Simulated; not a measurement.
# AlCF (triplet): one geometry, many settings at a displaced geometry (v1)

What do other methods and options give for AlCF (triplet) at this geometry, and how long do they take?

The runs use an electronic-structure code, Gaussian basis; the settings change from run to run.

37 further runs of the same task are left out: 10 for a known fault of the program, 9 that didn't finish, 18 set aside as unsound or not needed.

## (1) The geometry

The geometry is a PBE0/def2-TZVP stationary point (not a proven minimum) with its atoms shifted at random (size 0.040 Å).

3 atoms, charge 0, spin multiplicity 3.

Atoms are counted from 1 here; the program's logs count them from 0.

Bond lengths: C1–Al2 1.951 Å, Al2–F3 1.689 Å. Angles: C1–Al2–F3 177.0°.

## (2) CCSD(T) on ROHF/6-31G

File in.yaml:

```yaml
crystal:
  periodic: [false, false, false]
  atoms:
    - {symbol: C, position_ang: [-0.015433, -0.009008, 1.863406]}
    - {symbol: Al, position_ang: [-0.016266, -0.025151, -0.087947]}
    - {symbol: F, position_ang: [0.031698, 0.034159, -1.775460]}
basis:
  gaussian: {orbitals: 6-31G}
magnetization: {spin_polarized: false, initial_magnetization: 2}
correlation: {method: ccsd_t, electrons: outside_noble_gas}
accuracy: high
scf: {lower_state_search: full}
output: {forces: true}
```

The run is started by

```sh
$ dft run in.yaml --threads 1 --pin off --events-out ev --progress --plain --max-ram 2393MiB
```

What it wrote, shortened:

```text
Functional definition: HF
  name "HF"
  cite "Fock, Z. Phys. 61, 126 (1930) doi:10.1007/BF01340294"
  parent pbe
[...]
636 factors; integrals over basis functions are off by at most 3.4e-9 eV
[...]
mean field -10314.23498012 eV, -379.0411442798 hartree, gradient 2.8e-8 eV, S^2 2.000000; 12 other end points of the search recorded, 0 dependent functions left out
[...]
determinant -10314.23498012 eV, -379.0411442798 hartree, with singles and doubles -10320.48101308 eV, -379.2706817573 hartree
determinant -10312.32726834 eV, -378.9710371649 hartree, with singles and doubles -10318.98636561 eV, -379.2157544761 hartree
determinant -10312.32650511 eV, -378.9710091167 hartree, with singles and doubles -10318.98454979 eV, -379.2156877457 hartree
determinant -10312.01616703 eV, -378.9596044028 hartree, with singles and doubles -10318.10354537 eV, -379.1833114307 hartree
determinant -10312.00493854 eV, -378.9591917633 hartree, with singles and doubles -10318.09594502 eV, -379.1830321229 hartree
7 core orbitals not correlated: weight in the atoms' cores, before any rotation towards them, 1.000 or more for the frozen orbitals, at most 0.000 for the correlated occupied ones
reference -10314.23498012 eV, -379.0411442798 hartree; 8, 6 occupied and 16, 18 virtual orbitals, 636 factors
second order -5.69411117 eV of doubles, -0.03650139 eV of singles
cycle   1  -6.24762830 eV  change   -1.6e-3 eV  update   2.2e-3
[...]
cycle  28  -6.24891208 eV  change   6.8e-10 eV  update   1.6e-9
perturbative correction -0.19643963 eV, -0.0072190233 hartree
[...]
Total energy: -10320.68033183 eV, -379.2780065863 hartree
Atom 0 at    -0.015433    -0.009008     1.863406 Å, force     0.032942     0.059545     1.306346 eV/Å
Atom 1 at    -0.016266    -0.025151    -0.087947 Å, force    -0.096714    -0.148456    -0.380156 eV/Å
Atom 2 at     0.031698     0.034159    -1.775460 Å, force     0.063772     0.088911    -0.926190 eV/Å
Dipole moment:    -0.005164    -0.008053    -0.036820 e Å
```

Wall time 4.7 s (1 thread of Arm Neoverse V2, shared host).

From the report: correlation -6.4454 eV; T1 0.036; largest double amplitude 0.11.

## (3) CCSD(T)/cc-pVDZ

Changes to in.yaml since step 2:

```diff
@@ -7,7 +7,7 @@
 basis:
-  gaussian: {orbitals: 6-31G}
+  gaussian: {orbitals: cc-pVDZ}
 magnetization: {spin_polarized: false, initial_magnetization: 2}
-correlation: {method: ccsd_t, electrons: outside_noble_gas}
+hamiltonian: {xc: {name: PBE}}
+correlation: {method: ccsd_t, electrons: valence}
 accuracy: high
-scf: {lower_state_search: full}
 output: {forces: true}
```

The command is unchanged.

What it wrote, shortened:

```text
Functional definition: PBE
  name "PBE"
  cite "Perdew, Burke & Ernzerhof, Phys. Rev. Lett. 77, 3865 (1996) doi:10.1103/PhysRevLett.77.3865"
  parent pbe
[...]
888 factors; integrals over basis functions are off by at most 3.7e-9 eV
[...]
mean field -10339.36967297 eV, -379.9648272052 hartree, gradient 5.5e-8 eV, S^2 2.000000; 0 other end points of the search recorded, 0 dependent functions left out
[...]
7 core orbitals not correlated: weight in the atoms' cores, before any rotation towards them, 1.000 or more for the frozen orbitals, at most 0.000 for the correlated occupied ones
reference -10315.41917651 eV, -379.0846626946 hartree; 8, 6 occupied and 31, 33 virtual orbitals, 888 factors
second order -9.80436495 eV of doubles, -0.64170072 eV of singles
cycle   1  -9.77414771 eV  change    6.4e-1 eV  update   1.3e-1
[...]
cycle  33  -10.30198078 eV  change   2.5e-11 eV  update   1.1e-9
perturbative correction -0.38787078 eV, -0.0142539882 hartree
[...]
Total energy: -10326.10902807 eV, -379.4775074935 hartree
Atom 0 at    -0.015433    -0.009008     1.863406 Å, force     0.010581     0.019779     0.505163 eV/Å
Atom 1 at    -0.016266    -0.025151    -0.087947 Å, force    -0.030144    -0.047187    -0.238607 eV/Å
Atom 2 at     0.031698     0.034159    -1.775460 Å, force     0.019562     0.027408    -0.266556 eV/Å
Dipole moment:    -0.007415    -0.012937    -0.232881 e Å
```

Wall time 20 s (1 thread of Arm Neoverse V2, shared host).

From the report: correlation -10.6899 eV; T1 0.025; largest double amplitude 0.10. The orbitals are Kohn-Sham ones, so correlation energy and T1 don't compare with those on Hartree-Fock orbitals.

## (4) CISD/def2-SVPD

Changes to in.yaml since step 3:

```diff
@@ -7,7 +7,7 @@
 basis:
-  gaussian: {orbitals: cc-pVDZ}
+  gaussian: {orbitals: def2-SVPD}
 magnetization: {spin_polarized: false, initial_magnetization: 2}
-hamiltonian: {xc: {name: PBE}}
-correlation: {method: ccsd_t, electrons: valence}
+correlation: {active_space: {ras: {orbitals: [6, 2, 52], electrons: 14, max_holes: 2, max_particles: 2}, fixed_orbitals: true}}
 accuracy: high
+scf: {lower_state_search: off}
 output: {forces: true}
```

The command is unchanged.

What it wrote, shortened:

```text
Functional definition: HF
  name "HF"
  cite "Fock, Z. Phys. 61, 126 (1930) doi:10.1007/BF01340294"
  parent pbe
[...]
1187 factors; integrals over basis functions are off by at most 3.5e-9 eV
[...]
mean field -10311.16154842 eV, -378.9281977483 hartree, gradient 2.3e-8 eV, S^2 2.000000; 0 other end points of the search recorded, 0 dependent functions left out
reference -10311.16154842 eV, -378.9281977483 hartree; 15, 13 occupied and 52, 54 virtual orbitals, 1187 factors
state -10320.22146625 eV, -379.2611435874 hartree
[...]
Total energy: -10320.22146625 eV, -379.2611435874 hartree
Atom 0 at    -0.015433    -0.009008     1.863406 Å, force    -0.001454    -0.003086    -0.117600 eV/Å
Atom 1 at    -0.016266    -0.025151    -0.087947 Å, force     0.017259     0.023065    -0.381330 eV/Å
Atom 2 at     0.031698     0.034159    -1.775460 Å, force    -0.015805    -0.019979     0.498931 eV/Å
Dipole moment:    -0.012405    -0.021654    -0.391241 e Å
Checks for a lower state left out: starts, cluster_reference, orbital_swaps, neighbouring_geometries, increment
```

Wall time 36 s (1 thread of Arm Neoverse V2, shared host); peak memory 0.52 GiB.

From the report: 422,954 determinants.

## (5) BCCD on UHF/cc-pVDZ

File in.yaml:

```yaml
crystal:
  periodic: [false, false, false]
  atoms:
    - {symbol: C, position_ang: [-0.015433, -0.009008, 1.863406]}
    - {symbol: Al, position_ang: [-0.016266, -0.025151, -0.087947]}
    - {symbol: F, position_ang: [0.031698, 0.034159, -1.775460]}
basis:
  gaussian: {orbitals: cc-pVDZ}
magnetization: {spin_polarized: true, initial_magnetization: 2}
correlation: {method: bccd, electrons: outside_noble_gas}
scf: {lower_state_search: light}
```

Same command.

What it wrote, shortened:

```text
Functional definition: HF
  name "HF"
  cite "Fock, Z. Phys. 61, 126 (1930) doi:10.1007/BF01340294"
  parent pbe
[...]
442 factors; integrals over basis functions are off by at most 7.2e-4 eV
[...]
mean field -10316.50616013 eV, -379.1246086058 hartree, gradient 2.2e-6 eV, S^2 2.399657; 17 other end points of the search recorded, 0 dependent functions left out
determinant -10316.50616013 eV, -379.1246086058 hartree, with singles and doubles -10325.88007251 eV, -379.4690935318 hartree
determinant -10314.95020941 eV, -379.0674284713 hartree, with singles and doubles -10324.15266710 eV, -379.4056125540 hartree
determinant -10314.94290553 eV, -379.0671600586 hartree, with singles and doubles -10324.14160663 eV, -379.4052060891 hartree
determinant -10314.21212924 eV, -379.0403045255 hartree, with singles and doubles -10323.39836193 eV, -379.3778923502 hartree
determinant -10314.19103406 eV, -379.0395292920 hartree, with singles and doubles -10323.39136228 eV, -379.3776351177 hartree
determinant -10314.05217951 eV, -379.0344264813 hartree, with singles and doubles -10322.88168862 eV, -379.3589049563 hartree
determinant -10314.02131305 eV, -379.0332921599 hartree, with singles and doubles -10322.82048792 eV, -379.3566558719 hartree
7 core orbitals not correlated: weight in the atoms' cores, before any rotation towards them, 1.000 or more for the frozen orbitals, at most 0.000 for the correlated occupied ones
reference -10316.50616013 eV, -379.1246086058 hartree; 8, 6 occupied and 31, 33 virtual orbitals, 442 factors
second order -8.48806475 eV of doubles, -0.00000000 eV of singles
cycle   1  -9.36222871 eV  change    1.2e-2 eV  update   4.7e-2
[...]
cycle  15  -9.35474379 eV  change    1.6e-5 eV  update   1.7e-5
WARN: the results are in doubt because among natural orbitals full CI differs from the method by -0.084 eV
Total energy: -10325.86090393 eV, -379.4683890994 hartree
In doubt: among natural orbitals full CI differs from the method by -0.084 eV
```

It took 12 s on 1 thread of Arm Neoverse V2, shared host.

From the report: ⟨S²⟩ of the determinant 2.400 (pure triplet: 2.00); correlation -9.3547 eV; largest double amplitude 0.11. The program marks this result as in doubt; its last lines say why.

## (6) NEVPT4(SD)(8,7)/STO-3G

File in.yaml:

```yaml
crystal:
  periodic: [false, false, false]
  atoms:
    - {symbol: C, position_ang: [-0.015433, -0.009008, 1.863406]}
    - {symbol: Al, position_ang: [-0.016266, -0.025151, -0.087947]}
    - {symbol: F, position_ang: [0.031698, 0.034159, -1.775460]}
basis:
  gaussian: {orbitals: STO-3G}
magnetization: {spin_polarized: false, initial_magnetization: 2}
correlation: {method: fic_nevpt4_sd, electrons: outside_noble_gas, active_space: {window: {electrons: 8, orbitals: 7}}}
```

The command is unchanged.

What it wrote, shortened:

```text
Functional definition: HF
  name "HF"
  cite "Fock, Z. Phys. 61, 126 (1930) doi:10.1007/BF01340294"
  parent pbe
[...]
228 factors; integrals over basis functions are off by at most 5.4e-5 eV
[...]
mean field -10184.29181952 eV, -374.2658212062 hartree, gradient 2.9e-6 eV, S^2 2.000000; 3 other end points of the search recorded, 0 dependent functions left out
reference -10184.29181952 eV, -374.2658212062 hartree; 15, 13 occupied and 4, 6 virtual orbitals, 228 factors
state -10185.53591777 eV, -374.3115409738 hartree
state -10185.53591777 eV, -374.3115409738 hartree; corrected -10186.90134382 eV, -374.3617194555 hartree
state -10185.50269232 eV, -374.3103199610 hartree
state -10185.50269232 eV, -374.3103199610 hartree; corrected -10186.91124648 eV, -374.3620833717 hartree
state -10185.50269232 eV, -374.3103199610 hartree; corrected -10186.91124648 eV, -374.3620833717 hartree
WARN: the results are in doubt because another end's mean lies 0.033 eV lower, and its corrected mean 0.010 eV higher
Total energy: -10186.91124648 eV, -374.3620833717 hartree
In doubt: another end's mean lies 0.033 eV lower, and its corrected mean 0.010 eV higher
```

It took 5.5 s on 1 thread of Arm Neoverse V2, shared host.

From the report: 600 determinants; active occupations 1.99, 1.98, 1.91, 1.00, 0.99, 0.10, 0.03. Mind the lines of doubt at the end of the log.

## (7) BCCD(T) on ROHF/cc-pVDZ

File in.yaml:

```yaml
crystal:
  periodic: [false, false, false]
  atoms:
    - {symbol: C, position_ang: [-0.015433, -0.009008, 1.863406]}
    - {symbol: Al, position_ang: [-0.016266, -0.025151, -0.087947]}
    - {symbol: F, position_ang: [0.031698, 0.034159, -1.775460]}
basis:
  gaussian: {orbitals: cc-pVDZ, point_charges: [{charge: 1.00, position_ang: [4.509, 0.289, -0.977]}]}
magnetization: {spin_polarized: false, initial_magnetization: 2}
correlation: {method: bccd_t, electrons: outside_noble_gas, diis_vectors: 12}
```

The command is unchanged.

What it wrote, shortened:

```text
Functional definition: HF
  name "HF"
  cite "Fock, Z. Phys. 61, 126 (1930) doi:10.1007/BF01340294"
  parent pbe
[...]
442 factors; integrals over basis functions are off by at most 7.2e-4 eV
[...]
mean field -10316.10662466 eV, -379.1099259482 hartree, gradient 7.4e-6 eV, S^2 2.000000; 1 other end points of the search recorded, 0 dependent functions left out
[...]
determinant -10316.10662466 eV, -379.1099259482 hartree, with singles and doubles -10325.79383332 eV, -379.4659243002 hartree
determinant -10314.12910766 eV, -379.0372535386 hartree, with singles and doubles -10323.46196531 eV, -379.3802297314 hartree
unrestricted determinant -10316.43767899 eV, -379.1220919704 hartree, S^2 2.5258
7 core orbitals not correlated: weight in the atoms' cores, before any rotation towards them, 1.000 or more for the frozen orbitals, at most 0.000 for the correlated occupied ones
reference -10316.10662466 eV, -379.1099259482 hartree; 8, 6 occupied and 31, 33 virtual orbitals, 442 factors
second order -8.97968871 eV of doubles, -0.06910343 eV of singles
cycle   1  -9.64091340 eV  change    4.6e-2 eV  update   1.8e-2
[...]
cycle  13  -9.64690939 eV  change    9.3e-6 eV  update   1.6e-5
perturbative correction -0.35835387 eV, -0.0131692618 hartree
Total energy: -10326.11188792 eV, -379.4776125912 hartree
```

Wall time 4.1 s (1 thread of Arm Neoverse V2, shared host).

From the report: correlation -10.0053 eV; largest double amplitude 0.08.

## (8) CCSDT(Q)/B on ROHF/STO-3G

File in.yaml:

```yaml
crystal:
  periodic: [false, false, false]
  atoms:
    - {symbol: C, position_ang: [-0.015433, -0.009008, 1.863406]}
    - {symbol: Al, position_ang: [-0.016266, -0.025151, -0.087947]}
    - {symbol: F, position_ang: [0.031698, 0.034159, -1.775460]}
basis:
  gaussian: {orbitals: STO-3G}
magnetization: {spin_polarized: false, initial_magnetization: 2}
correlation: {method: ccsdt_q_b, electrons: outside_noble_gas}
```

The command is unchanged.

What it wrote, shortened:

```text
Functional definition: HF
  name "HF"
  cite "Fock, Z. Phys. 61, 126 (1930) doi:10.1007/BF01340294"
  parent pbe
[...]
315 factors; integrals over basis functions are off by at most 4.6e-8 eV
[...]
mean field -10184.29191102 eV, -374.2658245691 hartree, gradient 1.9e-6 eV, S^2 2.000000; 3 other end points of the search recorded, 0 dependent functions left out
[...]
7 core orbitals not correlated: weight in the atoms' cores, before any rotation towards them, 1.000 or more for the frozen orbitals, at most 0.000 for the correlated occupied ones
reference -10184.29191102 eV, -374.2658245691 hartree; 8, 6 occupied and 4, 6 virtual orbitals, 315 factors
second order -1.81781748 eV of doubles, -0.03407446 eV of singles
cycle   1  -2.07720567 eV  change   -2.2e-1 eV  update   1.3e-1
[...]
cycle  25  -2.80022414 eV  change    1.1e-6 eV  update   8.7e-7
perturbative correction -0.02008943 eV, -0.0007382729 hartree
Total energy: -10187.11222459 eV, -374.3694691811 hartree
```

Wall time 3.3 s (1 thread of Arm Neoverse V2, shared host).

From the report: correlation -2.8203 eV; T1 0.038; largest double amplitude 0.14.

## (9) NEVPT2(4,6)/cc-pVDZ

Changes to in.yaml since step 8:

```diff
@@ -7,4 +7,4 @@
 basis:
-  gaussian: {orbitals: STO-3G}
+  gaussian: {orbitals: cc-pVDZ}
 magnetization: {spin_polarized: false, initial_magnetization: 2}
-correlation: {method: ccsdt_q_b, electrons: outside_noble_gas}
+correlation: {method: sc_nevpt2, electrons: outside_noble_gas, active_space: {window: {electrons: 4, orbitals: 6}}}
```

Same command.

What it wrote:

```text
Functional definition: HF
  name "HF"
  cite "Fock, Z. Phys. 61, 126 (1930) doi:10.1007/BF01340294"
  parent pbe
  exchange = exact_x
  correlation = 0
442 factors; integrals over basis functions are off by at most 7.2e-4 eV
mean field evaluation 1: about -10314.5024 eV, gradient 2.9e1 eV
mean field evaluation 2: about -10314.5058 eV, gradient 2.9e1 eV
mean field evaluation 4: about -10316.2499 eV, gradient 1.3e0 eV
mean field evaluation 8: about -10316.2637 eV, gradient 1.4e-3 eV
mean field -10316.26373187 eV, -379.1156995316 hartree, gradient 3.9e-6 eV, S^2 2.000000; 0 other end points of the search recorded, 0 dependent functions left out
reference -10316.26373187 eV, -379.1156995316 hartree; 15, 13 occupied and 31, 33 virtual orbitals, 442 factors
state -10317.74929162 eV, -379.1702928455 hartree
state -10317.74929162 eV, -379.1702928455 hartree; corrected -10325.57242250 eV, -379.4577876026 hartree
Total energy: -10325.57242250 eV, -379.4577876026 hartree
```

Run time: 1 s. Hardware: 1 thread of Arm Neoverse V2, shared host.

From the report: 112 determinants; active occupations 1.90, 0.98, 0.98, 0.08, 0.03, 0.03.

## (10) NEVPT2(10,8)/STO-3G

File in.yaml:

```yaml
crystal:
  periodic: [false, false, false]
  atoms:
    - {symbol: C, position_ang: [-0.015433, -0.009008, 1.863406]}
    - {symbol: Al, position_ang: [-0.016266, -0.025151, -0.087947]}
    - {symbol: F, position_ang: [0.031698, 0.034159, -1.775460]}
basis:
  gaussian: {orbitals: STO-3G}
magnetization: {spin_polarized: false, initial_magnetization: 2}
correlation: {method: sc_nevpt2, electrons: outside_noble_gas, active_space: {window: {electrons: 10, orbitals: 8}}}
```

The command is unchanged.

What it wrote:

```text
Functional definition: HF
  name "HF"
  cite "Fock, Z. Phys. 61, 126 (1930) doi:10.1007/BF01340294"
  parent pbe
  exchange = exact_x
  correlation = 0
228 factors; integrals over basis functions are off by at most 5.4e-5 eV
mean field evaluation 1: about -10182.1724 eV, gradient 2.1e1 eV
mean field evaluation 2: about -10182.1971 eV, gradient 2.1e1 eV
mean field evaluation 4: about -10184.2628 eV, gradient 2.3e0 eV
mean field evaluation 8: about -10184.2918 eV, gradient 3.4e-2 eV
mean field evaluation 16: about -10180.5705 eV, gradient 4.8e-2 eV
mean field -10184.29181952 eV, -374.2658212062 hartree, gradient 2.9e-6 eV, S^2 2.000000; 3 other end points of the search recorded, 0 dependent functions left out
reference -10184.29181952 eV, -374.2658212062 hartree; 15, 13 occupied and 4, 6 virtual orbitals, 228 factors
state -10185.63557416 eV, -374.3152032786 hartree
state -10185.63557416 eV, -374.3152032786 hartree; corrected -10186.63585667 eV, -374.3519629830 hartree
Total energy: -10186.63585667 eV, -374.3519629830 hartree
```

Run time: 6 s. Hardware: 1 thread of Arm Neoverse V2, shared host.

From the report: 1,470 determinants; active occupations 1.99, 1.99, 1.98, 1.90, 1.00, 0.99, 0.10, 0.04.

## (11) All runs side by side

Where basis and cores are those of an earlier RCCSDT(Q)/cc-pVDZ run (-10326.2911 eV), and the state is the same kind, the miss against it is given. † marks a result that the program doubts.

```csv
level,correlated,functions,energy (eV),from RCCSDT(Q) (meV),time
CCSD(T) on ROHF/6-31G,outside noble gas,31,-10320.6803,,4.7 s
CCSD(T)/cc-pVDZ (on PBE orbitals),valence,46,-10326.1090,182.1,20 s
CISD/def2-SVPD,outside noble gas,67,-10320.2215,,36 s
BCCD on UHF/cc-pVDZ †,outside noble gas,46,-10325.8609,430.2,12 s
"NEVPT4(SD)(8,7)/STO-3G †",outside noble gas,19,-10186.9112,,5.5 s
BCCD(T) on ROHF/cc-pVDZ (beside a point charge),outside noble gas,46,-10326.1119,,4.1 s
CCSDT(Q)/B on ROHF/STO-3G,outside noble gas,19,-10187.1122,,3.3 s
"NEVPT2(4,6)/cc-pVDZ",outside noble gas,46,-10325.5724,718.7,1 s
"NEVPT2(10,8)/STO-3G",outside noble gas,19,-10186.6359,,6 s
```

## (12) Results

```
quantity                     value
    runs                         9
quickest  NEVPT2(4,6)/cc-pVDZ, 1 s
 slowest      CISD/def2-SVPD, 36 s
```

Total energies in different bases, with other cores or another treatment of relativity can't be set against each other. CISD/def2-SVPD took 35 times as long as NEVPT2(4,6)/cc-pVDZ; the jobs differ in more than the method. Among the correlated runs with a miss given, it spans +182 to +719 meV. Cores frozen from Kohn-Sham orbitals shift the total energy.
